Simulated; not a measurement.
In LDA in a plane-wave PAW code, Li₂O in the anti-fluorite structure (Fm-3m) relaxes to a = 4.494 Å. O has 8 nearest neighbours from 1.95 Å (cubic); Li has 4 nearest neighbours from 1.95 Å (tetrahedral). Against the elements it lies at -2.00 eV/atom, with no fitted shifts.

The Kohn–Sham gap is 4.96 eV (indirect). The valence maximum lies at Γ and the conduction minimum at X (3 equivalent valleys). Electrons at the band edge weigh 0.42, 0.42, 0.78 mₑ (principal values).

The bulk modulus is 93.9 GPa.

Measured, for comparison: gap (eV) 8.00 [temperature not stated; as given in arXiv:1807.05623] against 4.96; a (Å) 4.573 [0 K or low temperature; as given in Alok Shukla, Michael Dolg, Peter Fulde et al., The Journal of Chemical Physics (1998), arXiv:cond-mat/9803380] against 4.494; B₀ (GPa) 89.0 [0 K or low temperature; as given in Alok Shukla, Michael Dolg, Peter Fulde et al., The Journal of Chemical Physics (1998), arXiv:cond-mat/9803380] against 93.9. The calculation is for a static lattice.

Symmetry was held in the LDA relaxation. The references are the lowest solids computed at this level, not always the standard phases (solids in place of the gases).

Potentials: the later of the program's two PAW sets.
